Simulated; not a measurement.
Q: MgB₂ in space group P6/mmm (No. 191; Mg on 1a, B on 2d) is relaxed with PBE in a plane-wave PAW code. What lattice parameters of the conventional cell result?

A: a = 3.072 Å, c = 3.536 Å.

Q: Is it a metal or does it have a gap at this level?

A: No gap at this level.

Measured, for comparison: a (Å) 3.083 [room temperature; 300 K; as given in I. Loa, K. Kunc, K. Syassen et al., Physical review. B, Condensed matter (2002), arXiv:cond-mat/0206051] against 3.072; c (Å) 3.521 [room temperature; 300 K; as given in I. Loa, K. Kunc, K. Syassen et al., Physical review. B, Condensed matter (2002), arXiv:cond-mat/0206051] against 3.536. The calculation is for a static lattice.

Symmetry was held in the PBE relaxation.

Potentials: the later of the program's two PAW sets.
